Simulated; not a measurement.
A short materials screen. Between its transverse and longitudinal optical frequencies a polar crystal has a negative permittivity, reflects like a metal and carries surface phonon polaritons.

The reference row is 3C-SiC. Cubic crystals with one infrared-active mode.

Where the numbers come from: ω_TO: PBE, linear response at the zone centre; ε∞, ε₀: PBE, linear response, mean over directions (which differ by under 30 %).

Runs started from generated or typed cells of the structure named: 3C-SiC; cubic BN; NaCl; CsCl; AlN; CaF2. Over 15 meV/atom above the lowest phase of their formula at hand: cubic BN (60 meV/atom, r²SCAN without a dispersion term, against a layered phase; dispersion lowers the energy of both phases, by different amounts, so this order is uncertain), AlN (24 meV/atom, r²SCAN). Spin–orbit coupling is left out unless named.

```csv
crystal,ω_TO (cm⁻¹),ε∞,ε₀ (static),measured ω_TO (cm⁻¹)
"3C-SiC, reference",775,7.01,10.4,796
Mg2Si (Fm-3m),273,15.4,23.4,–
K2S (anti-fluorite),156,3.10,6.39,–
cubic BN,1026,4.61,6.97,–
NaCl (rock salt),151,2.48,6.57,172
CsCl (CsCl type),74,2.74,10.3,106
AlN (zinc blende),635,4.62,8.66,–
CaF2 (fluorite),228,2.26,8.73,–
CaO (rock salt),255,3.79,16.7,311
```

Working rules: Lyddane–Sachs–Teller: ω_LO = ω_TO √(ε₀/ε∞); surface mode against vacuum, where ε = −1: ω_TO √((ε₀ + 1)/(ε∞ + 1)); wavelength = 10⁴/wavenumber; width = (ω_LO − ω_TO)/ω_TO.

Question: Compute ω_LO by LST, surface mode, surface-mode wavelength and band width for CaF2, showing the steps.

Answer: 
1. ω_LO = 228 × √(8.73/2.26) = 448.1 cm⁻¹
2. surface mode: 228 × √((8.73 + 1)/(2.26 + 1)) = 393.9 cm⁻¹
3. surface-mode wavelength: 10⁴/393.9 = 25.4 μm
4. band width: 100 × (448.1 − 228)/228 = 97 %

Question: Which order results for band width (highest first)?

Answer: The same steps for every row:

```
crystal              ω_LO by LST (cm⁻¹)  surface mode (cm⁻¹)  surface-mode wavelength (μm)  band width (%)
-------------------  ------------------  -------------------  ----------------------------  --------------
3C-SiC, reference                 944.0                924.6                          10.8              22
Mg2Si (Fm-3m)                     336.5                333.0                          30.0              23
K2S (anti-fluorite)               224.0                209.4                          47.8              44
cubic BN                         1261.6               1222.9                          8.18              23
NaCl (rock salt)                  245.8                222.7                          44.9              63
CsCl (CsCl type)                  143.5                128.6                          77.8              94
AlN (zinc blende)                 869.4                832.5                          12.0              37
CaF2 (fluorite)                   448.1                393.9                          25.4              97
CaO (rock salt)                   535.3                  490                          20.4             110
```

By band width (highest first): CaO (110 ± 6.7), CaF2 (97 ± 6.3) ≈ CsCl (94 ± 6.2), NaCl (63 ± 5.2), K2S (44 ± 4.6), AlN (37 ± 4.4), Mg2Si (23 ± 4.0) ≈ cubic BN (23 ± 4.0) ≈ 3C-SiC (22 ± 3.9). The ± follows from allowances picked for this note (ω_TO 3 %, ε∞ 4 %, ε₀ 5 %, 0.5 % on the figure itself), carried to first order and added in quadrature; ≈ joins neighbours closer than their two ± added in quadrature. On this figure 6 of 8 candidates do clearly better than the reference.

Question: How does band width go with ε∞ in this set, and what is the usual reason?

Answer: Band width falls with ε∞ in these rows (rank correlation −0.76 over 9 rows). The usual reason: a large electronic permittivity screens the longitudinal field.

ω_TO, computed minus measured: 3C-SiC −3 %, NaCl −12 %, CsCl −30 %, CaO −18 %. The miss passes 2.5 times the allowance (10 % at least for gaps, and where none is set) for NaCl, CsCl, CaO; the cause may lie in the method, in the phase or state computed, or in the measured entry. First-placed CaO is among the rows that miss most.

Damping, which sets the quality of the modes, is not computed. Where several phases of a formula are at hand, those over 0.1 eV/atom above the lowest were not drawn (by r²SCAN where it compared them, else by the largest value; a layered or molecular lowest phase counts only with a dispersion term); other phases could lie lower still. The rows are a sample and no shortlist: familiar crystals first, some related and some not, whatever their agreement with measurement; tables with many equal figures were not kept. Limits of the draw: cubic crystals with one polar mode, ε₀ over 1.03 ε∞; for ε, values under 300, no layered crystals; no unfamiliar magnets, and cubic perovskites only if shown or known to be stable. As a rule kept out of such tables: 4f compounds, open-shell compounds run without a Hubbard term, cells found unstable in the tests at hand, cells close to a higher symmetry, and runs set to a pressure or over 12 % in volume from the crystal's fullest run. A dash marks a value that is not given here.

A measured value of the kinds listed is shown where the reference table holds a checked lead value of that kind for the structure, not marked there as doubtful, approximate or recalled, whatever its agreement with ours; values from the Materials Project, the COD, web pages and sources after 2024 are not used, and direct gaps only where our runs find the gap direct. Sources of the measured entries: 3C-SiC ω_TO (temperature not stated), as given in Wang et al. 1996, arXiv:mtrl-th/9510002. NaCl ω_TO (temperature not stated), as given in arXiv:2311.05107. CsCl ω_TO (temperature not stated), as given in arXiv:cond-mat/9408044. CaO ω_TO (temperature not stated), as given in Roshan et al. 2021, arXiv:2110.13857. Differences from them hold thermal and zero-point effects unless the basis says static lattice.
